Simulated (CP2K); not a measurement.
# PBE0/TZV2P-MOLOPT-PBE0-GTH (core potential) run of SF2 (SMILES FSF)

Aim: the vertical ionisation energy of SF2 at PBE0/TZV2P-MOLOPT-PBE0-GTH (core potential), from 2 runs. 

The calculation is run with CP2K 2026.2.

2 further runs of the same task are left out: 2 set aside as unsound or not needed.

**Measured values to compare with.**

NIST CCCBDB quotes, for the gas: dipole moment 1.05 D.

The runs below are set against these values where they give the same quantity.

**1. The molecule**

SF2: 3 atoms, total charge 0, spin state singlet. As SMILES, `FSF`. Geometry: relaxed at PBE0-D4/def2-TZVP.

Bond lengths: F1–S2 1.590 Å, S2–F3 1.590 Å. Angles: F1–S2–F3 98.6°.

**2. A single-point energy at PBE0/TZV2P-MOLOPT-PBE0-GTH (core potential)**

molecule.inp reads:

```
&FORCE_EVAL
  METHOD QUICKSTEP
  &DFT
    BASIS_SET_FILE_NAME BASIS_MOLOPT_UZH
    BASIS_SET_FILE_NAME BASIS_ADMM_UZH
    POTENTIAL_FILE_NAME POTENTIAL_UZH
    &QS
      METHOD GPW
      EPS_DEFAULT 1.0E-10
    &END QS
    &MGRID
      CUTOFF 400
      REL_CUTOFF 50
      NGRIDS 4
    &END MGRID
    ! isolated system
    &POISSON
      PERIODIC NONE
      POISSON_SOLVER MULTIPOLE
    &END POISSON
    ! SCF settings
    &SCF
      SCF_GUESS ATOMIC
      EPS_SCF 1.0E-06
      MAX_SCF 100
      ADDED_MOS 3
      &DIAGONALIZATION
        ALGORITHM STANDARD
      &END DIAGONALIZATION
      &MIXING
        METHOD DIRECT_P_MIXING
        ALPHA 0.4
      &END MIXING
    &END SCF
    ! functional
    &XC
      &XC_FUNCTIONAL
        &PBE
          SCALE_X 0.75
          SCALE_C 1.0
        &END PBE
      &END XC_FUNCTIONAL
      &HF
        FRACTION 0.25
        &SCREENING
          EPS_SCHWARZ 1.0E-09
        &END SCREENING
        &MEMORY
          MAX_MEMORY 1050
        &END MEMORY
      &END HF
    &END XC
    &AUXILIARY_DENSITY_MATRIX_METHOD
      ADMM_TYPE ADMMS
      EXCH_CORRECTION_FUNC PBEX
    &END AUXILIARY_DENSITY_MATRIX_METHOD
    &PRINT
      &MOMENTS
        PERIODIC F
        REFERENCE COM
        MAX_MOMENT 1
      &END MOMENTS
      &MO ON
        ENERGIES T
        OCCUPATION_NUMBERS T
        NDIGITS 6
        &EACH
          QS_SCF 0
        &END EACH
        ADD_LAST NUMERIC
      &END MO
      &HIRSHFELD OFF
      &END HIRSHFELD
    &END PRINT
  &END DFT
  ! structure
  &SUBSYS
    ! box in angstrom
    &CELL
      ABC 8 9.4 7.7
      PERIODIC NONE
    &END CELL
    &COORD
      UNIT bohr
      F      0.8317441     2.1097847     0.6905059
      S     -1.1375962     0.2391070    -0.5957362
      F      0.3058333    -2.3488729    -0.0947698
    &END COORD
    &TOPOLOGY
      &CENTER_COORDINATES
      &END CENTER_COORDINATES
    &END TOPOLOGY
    &KIND F
      BASIS_SET ORB TZV2P-MOLOPT-PBE0-GTH-q7
      BASIS_SET AUX_FIT admm-tzp-q7
      POTENTIAL GTH-PBE0-q7
    &END KIND
    &KIND S
      BASIS_SET ORB TZV2P-MOLOPT-PBE0-GTH-q6
      BASIS_SET AUX_FIT admm-tzp-q6
      POTENTIAL GTH-PBE0-q6
    &END KIND
  &END SUBSYS
&END FORCE_EVAL
&GLOBAL
  PROJECT molecule
  RUN_TYPE ENERGY
  PRINT_LEVEL MEDIUM
&END GLOBAL
```

The run is started by

```bash
$ OMP_NUM_THREADS=1 cp2k.psmp -i molecule.inp -o molecule.out
```

Output:

```text
CP2K| version string:                                       CP2K version 2026.2
[...]
 GLOBAL| Method name                                                        CP2K
[...]
 GLOBAL| Run type                                                         ENERGY
[...]
 DFT| Spin restricted Kohn-Sham (RKS) calculation                            RKS
 DFT| Multiplicity                                                             1
[...]
 DFT| Charge                                                                   0
[...]
 FUNCTIONAL| PBE:
 QS| Method:                                                                 GPW
[...]
 QS| Density cutoff [a.u.]:                                                200.0
[...]
 QS| Relative density cutoff [a.u.]:                                        25.0
[...]
                             - Atoms:                                          3
[...]
                             - Spherical basis functions:                     87
[...]
 Number of electrons:                                                         20
[...]
     1 P_Mix/Diag. 0.40E+00    1.8     1.78050278       -56.8193366113 -5.68E+01
[...]
    16 DIIS/Diag.  0.12E-05    1.4     0.00000075       -58.5580514923 -5.49E-12
  *** SCF run converged in    16 steps ***
[...]
  Overlap energy of the core charge distribution:               0.00000000622679
  Self energy of the core charge distribution:               -155.12868487682977
  Core Hamiltonian energy:                                     41.68258597944020
  Hartree energy:                                              66.37100642572943
  Exchange-correlation energy:                                 -8.82428281482838
  Hartree-Fock Exchange energy:                                -2.65867621203260
  Total energy:                                               -58.55805149229431
[...]
                     Mulliken Population Analysis
 #  Atom  Element  Kind  Atomic population                           Net charge
       1     F        1          7.181351                             -0.181351
       2     S        2          5.636688                              0.363312
       3     F        1          7.181961                             -0.181961
 # Total charge                             20.000000                  0.000000
[...]
  Dipole moment [Debye]
    X= -0.9488386E+00 Y=  0.2053134E+00 Z= -0.4948257E+00  Total=      1.0896333
 ENERGY| Total FORCE_EVAL ( QS ) energy [hartree]            -58.558051492294311
[...]
```

Run time: 23 s. Hardware: 1 thread of Arm Neoverse V1, shared host; peak memory 0.62 GiB.

**3. The doublet cation, same level**

molecule.xyz reads:

```xyz
3

F      0.440140     1.116450     0.365400
S     -0.601990     0.126530    -0.315250
F      0.161840    -1.242970    -0.050150
```

qs.inp reads:

```
&FORCE_EVAL
  METHOD QUICKSTEP
  &DFT
    BASIS_SET_FILE_NAME BASIS_MOLOPT_UZH
    BASIS_SET_FILE_NAME BASIS_ADMM_UZH
    POTENTIAL_FILE_NAME POTENTIAL_UZH
    CHARGE 1
    MULTIPLICITY 2
    UKS T
    &QS
      METHOD GPW
      EPS_DEFAULT 1.0E-10
    &END QS
    &MGRID
      CUTOFF 400
      REL_CUTOFF 50
      NGRIDS 4
    &END MGRID
    &POISSON
      PERIODIC NONE
      POISSON_SOLVER MULTIPOLE
    &END POISSON
    &SCF
      SCF_GUESS ATOMIC
      EPS_SCF 1.0E-06
      MAX_SCF 80
      ADDED_MOS 5
      &DIAGONALIZATION
        ALGORITHM STANDARD
      &END DIAGONALIZATION
      &MIXING
        METHOD DIRECT_P_MIXING
        ALPHA 0.4
      &END MIXING
    &END SCF
    &XC
      &XC_FUNCTIONAL
        &PBE
          SCALE_X 0.75
          SCALE_C 1.0
        &END PBE
      &END XC_FUNCTIONAL
      # exact exchange
      &HF
        FRACTION 0.25
        &SCREENING
          EPS_SCHWARZ 1.0E-09
        &END SCREENING
        &MEMORY
          MAX_MEMORY 1050
        &END MEMORY
      &END HF
    &END XC
    &AUXILIARY_DENSITY_MATRIX_METHOD
      ADMM_TYPE ADMMS
      EXCH_CORRECTION_FUNC PBEX
    &END AUXILIARY_DENSITY_MATRIX_METHOD
    &PRINT
      &MOMENTS
        PERIODIC F
        REFERENCE COM
        MAX_MOMENT 1
      &END MOMENTS
      &MO ON
        ENERGIES T
        OCCUPATION_NUMBERS T
        NDIGITS 6
        &EACH
          QS_SCF 0
        &END EACH
        ADD_LAST NUMERIC
      &END MO
      &HIRSHFELD OFF
      &END HIRSHFELD
    &END PRINT
  &END DFT
  &SUBSYS
    # box in angstrom
    &CELL
      ABC 8 9.4 7.7
      PERIODIC NONE
    &END CELL
    &TOPOLOGY
      COORD_FILE_NAME molecule.xyz
      COORD_FILE_FORMAT XYZ
      &CENTER_COORDINATES
      &END CENTER_COORDINATES
    &END TOPOLOGY
    &KIND F
      BASIS_SET ORB TZV2P-MOLOPT-PBE0-GTH-q7
      BASIS_SET AUX_FIT admm-tzp-q7
      POTENTIAL GTH-PBE0-q7
    &END KIND
    &KIND S
      BASIS_SET ORB TZV2P-MOLOPT-PBE0-GTH-q6
      BASIS_SET AUX_FIT admm-tzp-q6
      POTENTIAL GTH-PBE0-q6
    &END KIND
  &END SUBSYS
&END FORCE_EVAL

&GLOBAL
  PROJECT qs
  RUN_TYPE ENERGY
  PRINT_LEVEL MEDIUM
&END GLOBAL
```

The run is started by

```bash
$ OMP_NUM_THREADS=1 cp2k.psmp -i qs.inp > qs.out 2>&1
```

Output:

```text
CP2K| version string:                                       CP2K version 2026.2
[...]
 GLOBAL| Method name                                                        CP2K
[...]
 GLOBAL| Run type                                                         ENERGY
[...]
 DFT| Spin unrestricted (spin-polarized) Kohn-Sham calculation               UKS
 DFT| Multiplicity                                                             2
[...]
 DFT| Charge                                                                   1
[...]
 FUNCTIONAL| PBE:
 QS| Method:                                                                 GPW
[...]
 QS| Density cutoff [a.u.]:                                                200.0
[...]
 QS| Relative density cutoff [a.u.]:                                        25.0
[...]
                             - Atoms:                                          3
[...]
                             - Spherical basis functions:                     87
[...]
 Number of electrons:                                                         10
[...]
     1 P_Mix/Diag. 0.40E+00    3.9     0.97926086       -56.3254992282 -5.63E+01
[...]
    19 DIIS/Diag.  0.43E-06    3.4     0.00000098       -58.1875156444 -6.37E-12
  *** SCF run converged in    19 steps ***
[...]
  Overlap energy of the core charge distribution:               0.00000000622679
  Self energy of the core charge distribution:               -155.12868487682977
  Core Hamiltonian energy:                                     41.00903475084273
  Hartree energy:                                              67.02253679588746
  Exchange-correlation energy:                                 -8.52692459835137
  Hartree-Fock Exchange energy:                                -2.56347772219648
  Total energy:                                               -58.18751564442062
[...]
  Ideal and single determinant S**2 :                    0.750000       0.757330
[...]
                     Mulliken Population Analysis
 #  Atom  Element  Kind  Atomic population (alpha,beta) Net charge  Spin moment
       1     F        1         3.555832     3.462205    -0.018037     0.093627
       2     S        2         2.888429     2.075898     1.035673     0.812531
       3     F        1         3.555739     3.461897    -0.017636     0.093842
 # Total charge and spin       10.000000     9.000000     1.000000     1.000000
[...]
  Dipole moment [Debye]
    X= -0.2254517E+01 Y=  0.4804867E+00 Z= -0.1180372E+01  Total=      2.5897860
 ENERGY| Total FORCE_EVAL ( QS ) energy [hartree]            -58.187515644420621
[...]
```

It took 67 s on 1 thread of Arm Neoverse V1, shared host; peak memory 0.81 GiB.

**4. Outcome**

Level: PBE0/TZV2P-MOLOPT-PBE0-GTH (core potential).

| quantity | value |
| --- | --- |
| singlet SF2: total energy | -58.55805 Eh |
| singlet SF2: dipole moment | 1.09 D |
| singlet SF2: HOMO energy | -7.18 eV |
| singlet SF2: LUMO energy | -1.67 eV |
| singlet SF2: HOMO–LUMO gap | 5.52 eV |
| doublet cation: total energy | -58.18752 Eh |
| doublet cation: HOMO energy (highest over α and β) | -17.43 eV |
| doublet cation: LUMO energy (lowest over α and β) | -12.90 eV |
| doublet cation: ⟨S²⟩ | 0.757 |
| vertical ionisation energy (to the doublet cation) | 10.083 eV |

The vertical ionisation energy comes to 10.08 eV (973 kJ/mol). The negative HOMO energy of the first species, 7.18 eV, lies 2.90 eV below that difference. At PBE0/TZV2P-MOLOPT-PBE0-GTH: Experiment gives 1.05 D for the dipole moment (NIST CCCBDB), so the computed value is 0.04 D (4 %) too high.
